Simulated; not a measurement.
Task: Li (bcc (W type), Im-3m) is relaxed with r²SCAN in a plane-wave PAW code. What lattice parameters of the conventional cell result?

Result: a = 3.477 Å.

Measured, for comparison: a (Å) 3.449 [static lattice; 0 K; as given in Gábor I. Csonka, John P. Perdew, Adrienn Ruzsinszky et al., Physical Review B (2009), arXiv:0903.4037] against 3.477. The calculation is for a static lattice.

The r²SCAN relaxation kept the symmetry of its start; phonons on a q-mesh show no instability.

Potentials: the later of the program's two PAW sets.
